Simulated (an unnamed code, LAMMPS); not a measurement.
# Bulk modulus of bcc Rb: levels of theory against measurement

Reference value: 2.9 GPa (measured, corrected for temperature and zero-point phonon effects, sources range from 2.9 to 3.6; as tabulated in Levämäki et al. (2014), arXiv:1402.3671).

```tsv
level (code)	value (GPa)	cell (Å³/atom)	error (%)
Lennard-Jones uff-vdw (LAMMPS)	0.4	46.41	-86
LDA (unnamed code)	3.6	77.70	+24
PBE (unnamed code)	2.8	91.13	-3.4
PBEsol (unnamed code)	2.9	86.37	0.0
r²SCAN (unnamed code)	2.6	94.90	-10.3
r²SCAN+rVV10 (unnamed code)	2.8	91.78	-3.4
HSE06 (unnamed code)	2.7	93.96	-6.9
PBE0 (unnamed code)	2.7	94.28	-6.9
```

Leaving aside Lennard-Jones uff-vdw, which can be fitted to such values or carry a doubt: Nearest, and too close to rank with a margin of 23 % (twice that across the reference) picked here for doubts on the reference and the settings: PBEsol (0.0 %), PBE (-3.4 %), r²SCAN+rVV10 (-3.4 %), HSE06 (-6.9 %), PBE0 (-6.9 %), r²SCAN (-10.3 %). LDA lies farthest from 2.9 GPa (+24 %) but agrees with the upper end of the measured range, 3.6 GPa, so the spread between sources leaves open which of these levels is closest.

Lennard-Jones uff-vdw: this is a force field's van der Waals term alone, without bonds or charges. Lennard-Jones uff-vdw: pair potentials favour close packing, so symmetry can be all that holds this lattice. Each level is taken at its own relaxed cell. Cutoffs and k meshes differ between the levels. The unnamed code's density-functional and Hartree–Fock values are scalar-relativistic unless marked +SOC, with PAW data made under PBE.

Differences are worked out from the printed values.

The unnamed code is a program for electronic structure.
